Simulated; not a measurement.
Ge:
```
Ge
1.0
    0.00000     2.84993     2.84993
    2.84993     0.00000     2.84993
    2.84993     2.84993     0.00000
Ge
2
Direct
  0.50000   0.50000   0.50000
  0.75000   0.75000   0.75000
```

Relaxed with PBE+D3(BJ). Special points in fractions of this cell's reciprocal vectors: Γ (0.000, 0.000, 0.000); X (0.500, 0.000, 0.500); U (0.625, 0.250, 0.625); K (0.375, 0.375, 0.750); L (0.500, 0.500, 0.500); W (0.500, 0.250, 0.750).

Question: List the band energies nearest the Fermi level at these points for DFT-PBE+D3(BJ) with PAW potentials.

Answer: In eV from the Fermi level; about four levels below and three above (degenerate sets whole), none deeper than 8.9 eV; points with the same levels are listed once.

```
k                    below                above
-  -----------------------  -------------------
Γ  -0.19 -0.01 -0.01 -0.01       2.53 2.53 2.53
X  -8.82 -8.82 -3.01 -3.01  0.76 0.76 9.31 9.31
U        -8.24 -4.23 -2.58       1.16 4.02 7.06
L        -7.51 -1.39 -1.39       0.10 3.71 3.71
W  -8.73 -8.73 -3.81 -3.81  4.22 4.22 4.68 4.68
```

Space group Fd-3m (diamond). The cell was relaxed with PBE+D3(BJ) under the symmetry of its start. The measured gap is 0.79 eV (static lattice; measured zero-point renormalisation of 52 meV added back; as given in Anna Miglio, Véronique Brousseau-Couture, Emile Godbout et al., npj Computational Materials (2020), arXiv:2011.12765), which this level misses. The Fermi level of a semimetal is unsure by some 0.05 eV on such meshes. Spin–orbit coupling is left out wherever it is not named.

Potentials: the later of the program's two PAW sets.
